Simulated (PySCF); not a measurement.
CH$_{3}$F, triplet, at the geometry of the source list (a higher spin typed on purpose: for a closed-shell molecule this is an excited state); R2SCAN/def2-SVP in PySCF.

PySCF was given this input:
```python
from pyscf import gto, scf, dft

mol = gto.M(
    atom='''
C    -0.06860000    0.01030000    0.00720000
F     1.27240000   -0.19110000   -0.13290000
H    -0.32610000   -0.14440000    1.05580000
H    -0.29090000    1.03300000   -0.30030000
H    -0.58680000   -0.70780000   -0.62980000
''',
    basis='def2-svp',
    spin=2,
    verbose=4,
)

mf = dft.UKS(mol)
mf.xc = 'r2scan'
mf.diis = False
mf.damp = 0.3
mf.diis_start_cycle = 200
mf.max_cycle = 150
mf.kernel()
```

What the program printed (banner, timings and long lists left out):

```
PySCF version 2.14.0

[INPUT] verbose = 4
[INPUT] num. atoms = 5
[INPUT] num. electrons = 18
[INPUT] charge = 0
[INPUT] spin (= nelec alpha-beta = 2S) = 2
[INPUT] symmetry False subgroup None
[INPUT] Mole.unit = angstrom
[INPUT] Symbol           X                Y                Z      unit          X                Y                Z       unit  Magmom
[...]
nuclear repulsion = 37.7476420864352
number of shells = 21
number of NR pGTOs = 69
number of NR cGTOs = 43
basis = def2-svp
ecp = {}

******** <class 'pyscf.dft.uks.UKS'> ********
method = UKS
initial guess = minao
damping factor = 0.3
level_shift factor = 0
DIIS disabled
SCF conv_tol = 1e-09
SCF conv_tol_grad = None
SCF max_cycles = 150
direct_scf = True
direct_scf_tol = 1e-13
number electrons alpha = 10  beta = 8
XC library pyscf.dft.libxc version 7.1.2
    S. Lehtola, C. Steigemann, M. J. T. Oliveira, and M. A. L. Marques,  SoftwareX 7, 1–5 (2018)
XC functionals = r2scan
    J. W. Furness, A. D. Kaplan, J. Ning, J. P. Perdew, and J. Sun,  J. Phys. Chem. Lett. 11, 8208–8215 (2020)
    J. W. Furness, A. D. Kaplan, J. Ning, J. P. Perdew, and J. Sun,  J. Phys. Chem. Lett. 11, 9248–9248 (2020)
    J. W. Furness, A. D. Kaplan, J. Ning, J. P. Perdew, and J. Sun,  J. Phys. Chem. Lett. 11, 8208–8215 (2020)
    J. W. Furness, A. D. Kaplan, J. Ning, J. P. Perdew, and J. Sun,  J. Phys. Chem. Lett. 11, 9248–9248 (2020)
radial grids:
    Treutler-Ahlrichs [JCP 102, 346 (1995); DOI:10.1063/1.469408] (M4) radial grids

becke partition: Becke, JCP 88, 2547 (1988); DOI:10.1063/1.454033
pruning grids: <function nwchem_prune>
grids dens level: 3
symmetrized grids: False
atomic radii adjust function: <function treutler_atomic_radii_adjust>
small_rho_cutoff = 0
Set gradient conv threshold to 3.16228e-05
tot grids = 57808
init E= -139.534423476053

cycle= 1 E= -139.180553126832  delta_E= 0.354  |g|= 0.198  |ddm|= 3.16

cycle= 2 E= -139.155199038743  delta_E= 0.0254  |g|= 0.337  |ddm|= 3.48

cycle= 3 E= -139.058723225753  delta_E= 0.0965  |g|= 0.583  |ddm|= 4.15

cycle= 4 E= -138.804352049927  delta_E= 0.254  |g|= 0.979  |ddm|= 6.09

cycle= 5 E= -138.609674243707  delta_E= 0.195  |g|=  1.2  |ddm|= 7.34

cycle= 6 E= -138.09088179436  delta_E= 0.519  |g|= 1.66  |ddm|= 7.71

cycle= 7 E= -138.154262279863  delta_E= -0.0634  |g|= 1.61  |ddm|= 7.74

cycle= 8 E= -137.513886602815  delta_E= 0.64  |g|= 2.05  |ddm|= 7.74

cycle= 9 E= -137.870592324479  delta_E= -0.357  |g|=  1.8  |ddm|= 7.69

cycle= 10 E= -137.184510841892  delta_E= 0.686  |g|= 2.24  |ddm|= 7.74

cycle= 11 E= -137.722234234034  delta_E= -0.538  |g|= 1.89  |ddm|= 7.72
cycle= 12 E= -137.01827489745  delta_E= 0.704  |g|= 2.32  |ddm|= 7.77

cycle= 13 E= -137.649605220821  delta_E= -0.631  |g|= 1.94  |ddm|= 7.76
cycle= 14 E= -136.936725526402  delta_E= 0.713  |g|= 2.36  |ddm|=  7.8

cycle= 15 E= -137.614278645171  delta_E= -0.678  |g|= 1.96  |ddm|=  7.8
cycle= 16 E= -136.896565573263  delta_E= 0.718  |g|= 2.38  |ddm|= 7.83

cycle= 17 E= -137.596895168381  delta_E= -0.7  |g|= 1.97  |ddm|= 7.82
cycle= 18 E= -136.876696290876  delta_E= 0.72  |g|= 2.39  |ddm|= 7.85

cycle= 19 E= -137.588249563145  delta_E= -0.712  |g|= 1.97  |ddm|= 7.84
cycle= 20 E= -136.866938995229  delta_E= 0.721  |g|=  2.4  |ddm|= 7.86

cycle= 21 E= -137.583933727661  delta_E= -0.717  |g|= 1.97  |ddm|= 7.86
cycle= 22 E= -136.862332983675  delta_E= 0.722  |g|=  2.4  |ddm|= 7.87

cycle= 23 E= -137.581825802815  delta_E= -0.719  |g|= 1.98  |ddm|= 7.87
cycle= 24 E= -136.860480355386  delta_E= 0.721  |g|=  2.4  |ddm|= 7.88

cycle= 25 E= -137.580918201834  delta_E= -0.72  |g|= 1.98  |ddm|= 7.88
cycle= 26 E= -136.860242759638  delta_E= 0.721  |g|=  2.4  |ddm|= 7.88

cycle= 27 E= -137.580718375272  delta_E= -0.72  |g|= 1.98  |ddm|= 7.88
cycle= 28 E= -136.861024457081  delta_E= 0.72  |g|=  2.4  |ddm|= 7.89

cycle= 29 E= -137.580950514108  delta_E= -0.72  |g|= 1.98  |ddm|= 7.89
cycle= 30 E= -136.862439997283  delta_E= 0.719  |g|=  2.4  |ddm|= 7.89

cycle= 31 E= -137.581458873875  delta_E= -0.719  |g|= 1.98  |ddm|= 7.89
cycle= 32 E= -136.864278722485  delta_E= 0.717  |g|=  2.4  |ddm|= 7.88

cycle= 33 E= -137.582161554213  delta_E= -0.718  |g|= 1.97  |ddm|= 7.88
cycle= 34 E= -136.866412109044  delta_E= 0.716  |g|=  2.4  |ddm|= 7.88

cycle= 35 E= -137.583005730831  delta_E= -0.717  |g|= 1.97  |ddm|= 7.88
cycle= 36 E= -136.868733473437  delta_E= 0.714  |g|= 2.39  |ddm|= 7.88

cycle= 37 E= -137.583942007346  delta_E= -0.715  |g|= 1.97  |ddm|= 7.88
cycle= 38 E= -136.871139733675  delta_E= 0.713  |g|= 2.39  |ddm|= 7.87

cycle= 39 E= -137.584923252014  delta_E= -0.714  |g|= 1.97  |ddm|= 7.87
cycle= 40 E= -136.873541282059  delta_E= 0.711  |g|= 2.39  |ddm|= 7.87

cycle= 41 E= -137.585908627321  delta_E= -0.712  |g|= 1.97  |ddm|= 7.87
cycle= 42 E= -136.875867937387  delta_E= 0.71  |g|= 2.39  |ddm|= 7.87

cycle= 43 E= -137.586867536603  delta_E= -0.711  |g|= 1.97  |ddm|= 7.87
cycle= 44 E= -136.878074778113  delta_E= 0.709  |g|= 2.39  |ddm|= 7.86

cycle= 45 E= -137.587781043649  delta_E= -0.71  |g|= 1.97  |ddm|= 7.86
cycle= 46 E= -136.880139048597  delta_E= 0.708  |g|= 2.39  |ddm|= 7.86

cycle= 47 E= -137.588638323272  delta_E= -0.708  |g|= 1.97  |ddm|= 7.86
cycle= 48 E= -136.88205065626  delta_E= 0.707  |g|= 2.39  |ddm|= 7.85

cycle= 49 E= -137.589434070854  delta_E= -0.707  |g|= 1.97  |ddm|= 7.85
cycle= 50 E= -136.883808593129  delta_E= 0.706  |g|= 2.39  |ddm|= 7.85

cycle= 51 E= -137.590168104184  delta_E= -0.706  |g|= 1.97  |ddm|= 7.85
cycle= 52 E= -136.885420995946  delta_E= 0.705  |g|= 2.38  |ddm|= 7.85

cycle= 53 E= -137.590843379506  delta_E= -0.705  |g|= 1.97  |ddm|= 7.85
cycle= 54 E= -136.886899166211  delta_E= 0.704  |g|= 2.38  |ddm|= 7.84

cycle= 55 E= -137.591463586509  delta_E= -0.705  |g|= 1.97  |ddm|= 7.84
cycle= 56 E= -136.888253308934  delta_E= 0.703  |g|= 2.38  |ddm|= 7.84

cycle= 57 E= -137.592031467726  delta_E= -0.704  |g|= 1.97  |ddm|= 7.84
cycle= 58 E= -136.88949078137  delta_E= 0.703  |g|= 2.38  |ddm|= 7.84

[...]
cycle= 70 E= -136.895015787205  delta_E=  0.7  |g|= 2.38  |ddm|= 7.83

cycle= 71 E= -137.594868289691  delta_E= -0.7  |g|= 1.97  |ddm|= 7.83
cycle= 72 E= -136.895699402935  delta_E= 0.699  |g|= 2.38  |ddm|= 7.83

cycle= 73 E= -137.595155873347  delta_E= -0.699  |g|= 1.97  |ddm|= 7.83
cycle= 74 E= -136.896333310115  delta_E= 0.699  |g|= 2.38  |ddm|= 7.83

cycle= 75 E= -137.595422777655  delta_E= -0.699  |g|= 1.97  |ddm|= 7.83
cycle= 76 E= -136.896922209326  delta_E= 0.699  |g|= 2.38  |ddm|= 7.83

cycle= 77 E= -137.595670872581  delta_E= -0.699  |g|= 1.97  |ddm|= 7.83
cycle= 78 E= -136.897470123672  delta_E= 0.698  |g|= 2.38  |ddm|= 7.83

cycle= 79 E= -137.595901859122  delta_E= -0.698  |g|= 1.97  |ddm|= 7.83
cycle= 80 E= -136.897980872538  delta_E= 0.698  |g|= 2.38  |ddm|= 7.83

cycle= 81 E= -137.596117350111  delta_E= -0.698  |g|= 1.97  |ddm|= 7.83
cycle= 82 E= -136.898457951542  delta_E= 0.698  |g|= 2.38  |ddm|= 7.82

cycle= 83 E= -137.596318821452  delta_E= -0.698  |g|= 1.97  |ddm|= 7.82
cycle= 84 E= -136.898904456303  delta_E= 0.697  |g|= 2.38  |ddm|= 7.82

cycle= 85 E= -137.59650752136  delta_E= -0.698  |g|= 1.96  |ddm|= 7.82
cycle= 86 E= -136.899322919235  delta_E= 0.697  |g|= 2.38  |ddm|= 7.82

cycle= 87 E= -137.59668444487  delta_E= -0.697  |g|= 1.96  |ddm|= 7.82
cycle= 88 E= -136.899715384894  delta_E= 0.697  |g|= 2.38  |ddm|= 7.82

cycle= 89 E= -137.596850404289  delta_E= -0.697  |g|= 1.96  |ddm|= 7.82
cycle= 90 E= -136.900083629086  delta_E= 0.697  |g|= 2.38  |ddm|= 7.82

cycle= 91 E= -137.597006108805  delta_E= -0.697  |g|= 1.96  |ddm|= 7.82
cycle= 92 E= -136.900429265817  delta_E= 0.697  |g|= 2.38  |ddm|= 7.82

cycle= 93 E= -137.597152194021  delta_E= -0.697  |g|= 1.96  |ddm|= 7.82
cycle= 94 E= -136.900753760219  delta_E= 0.696  |g|= 2.38  |ddm|= 7.82

cycle= 95 E= -137.597289262915  delta_E= -0.697  |g|= 1.96  |ddm|= 7.82
cycle= 96 E= -136.90105852229  delta_E= 0.696  |g|= 2.38  |ddm|= 7.82

cycle= 97 E= -137.597417939845  delta_E= -0.696  |g|= 1.96  |ddm|= 7.82
cycle= 98 E= -136.90134498165  delta_E= 0.696  |g|= 2.38  |ddm|= 7.82

cycle= 99 E= -137.597538869143  delta_E= -0.696  |g|= 1.96  |ddm|= 7.82
cycle= 100 E= -136.901614551879  delta_E= 0.696  |g|= 2.38  |ddm|= 7.82

cycle= 101 E= -137.597652648137  delta_E= -0.696  |g|= 1.96  |ddm|= 7.82
cycle= 102 E= -136.901868476557  delta_E= 0.696  |g|= 2.38  |ddm|= 7.82

cycle= 103 E= -137.597759748793  delta_E= -0.696  |g|= 1.96  |ddm|= 7.82
cycle= 104 E= -136.902107728042  delta_E= 0.696  |g|= 2.38  |ddm|= 7.82

cycle= 105 E= -137.597860540789  delta_E= -0.696  |g|= 1.96  |ddm|= 7.82
cycle= 106 E= -136.902333150348  delta_E= 0.696  |g|= 2.38  |ddm|= 7.82

cycle= 107 E= -137.597955352537  delta_E= -0.696  |g|= 1.96  |ddm|= 7.82
cycle= 108 E= -136.902545519832  delta_E= 0.695  |g|= 2.38  |ddm|= 7.82

cycle= 109 E= -137.598044494095  delta_E= -0.695  |g|= 1.96  |ddm|= 7.82
cycle= 110 E= -136.902745571517  delta_E= 0.695  |g|= 2.38  |ddm|= 7.82

cycle= 111 E= -137.598128263658  delta_E= -0.695  |g|= 1.96  |ddm|= 7.82
cycle= 112 E= -136.902934003497  delta_E= 0.695  |g|= 2.38  |ddm|= 7.82

cycle= 113 E= -137.598206960519  delta_E= -0.695  |g|= 1.96  |ddm|= 7.82
cycle= 114 E= -136.903111504379  delta_E= 0.695  |g|= 2.38  |ddm|= 7.82

cycle= 115 E= -137.598280890068  delta_E= -0.695  |g|= 1.96  |ddm|= 7.82
cycle= 116 E= -136.90327875375  delta_E= 0.695  |g|= 2.38  |ddm|= 7.82

cycle= 117 E= -137.598350361236  delta_E= -0.695  |g|= 1.96  |ddm|= 7.82
cycle= 118 E= -136.903436419227  delta_E= 0.695  |g|= 2.38  |ddm|= 7.82

cycle= 119 E= -137.598415679488  delta_E= -0.695  |g|= 1.96  |ddm|= 7.82
cycle= 120 E= -136.903585141615  delta_E= 0.695  |g|= 2.37  |ddm|= 7.82

cycle= 121 E= -137.598477144339  delta_E= -0.695  |g|= 1.96  |ddm|= 7.82
cycle= 122 E= -136.903725540419  delta_E= 0.695  |g|= 2.37  |ddm|= 7.82

cycle= 123 E= -137.598535042574  delta_E= -0.695  |g|= 1.96  |ddm|= 7.82
cycle= 124 E= -136.90385819547  delta_E= 0.695  |g|= 2.37  |ddm|= 7.82

cycle= 125 E= -137.598589630741  delta_E= -0.695  |g|= 1.96  |ddm|= 7.82
cycle= 126 E= -136.903983616706  delta_E= 0.695  |g|= 2.37  |ddm|= 7.82

cycle= 127 E= -137.598641126494  delta_E= -0.695  |g|= 1.96  |ddm|= 7.82
cycle= 128 E= -136.904102242292  delta_E= 0.695  |g|= 2.37  |ddm|= 7.82

cycle= 129 E= -137.598689718785  delta_E= -0.695  |g|= 1.96  |ddm|= 7.82
cycle= 130 E= -136.904214469454  delta_E= 0.694  |g|= 2.37  |ddm|= 7.82

cycle= 131 E= -137.598735583221  delta_E= -0.695  |g|= 1.96  |ddm|= 7.82
cycle= 132 E= -136.904320676169  delta_E= 0.694  |g|= 2.37  |ddm|= 7.82

cycle= 133 E= -137.598778888672  delta_E= -0.694  |g|= 1.96  |ddm|= 7.82
cycle= 134 E= -136.904421223985  delta_E= 0.694  |g|= 2.37  |ddm|= 7.81

cycle= 135 E= -137.598819795285  delta_E= -0.694  |g|= 1.96  |ddm|= 7.81
cycle= 136 E= -136.904516452295  delta_E= 0.694  |g|= 2.37  |ddm|= 7.81

cycle= 137 E= -137.598858455606  delta_E= -0.694  |g|= 1.96  |ddm|= 7.81
cycle= 138 E= -136.904606687155  delta_E= 0.694  |g|= 2.37  |ddm|= 7.81

cycle= 139 E= -137.59889501354  delta_E= -0.694  |g|= 1.96  |ddm|= 7.81
cycle= 140 E= -136.904692231545  delta_E= 0.694  |g|= 2.37  |ddm|= 7.81

cycle= 141 E= -137.598929601303  delta_E= -0.694  |g|= 1.96  |ddm|= 7.81
cycle= 142 E= -136.904773363266  delta_E= 0.694  |g|= 2.37  |ddm|= 7.81

cycle= 143 E= -137.598962341709  delta_E= -0.694  |g|= 1.96  |ddm|= 7.81
cycle= 144 E= -136.904850343147  delta_E= 0.694  |g|= 2.37  |ddm|= 7.81

cycle= 145 E= -137.598993353458  delta_E= -0.694  |g|= 1.96  |ddm|= 7.81
cycle= 146 E= -136.904923424474  delta_E= 0.694  |g|= 2.37  |ddm|= 7.81

cycle= 147 E= -137.599022755286  delta_E= -0.694  |g|= 1.96  |ddm|= 7.81
cycle= 148 E= -136.904992859781  delta_E= 0.694  |g|= 2.37  |ddm|= 7.81

cycle= 149 E= -137.599050665488  delta_E= -0.694  |g|= 1.96  |ddm|= 7.81
cycle= 150 E= -136.90505889543  delta_E= 0.694  |g|= 2.37  |ddm|= 7.81
SCF not converged.
SCF energy = -136.90505889543 after 150 cycles  <S^2> = 2.0558268  2S+1 = 3.0369899
```

The run did not converge; its last values are not results.
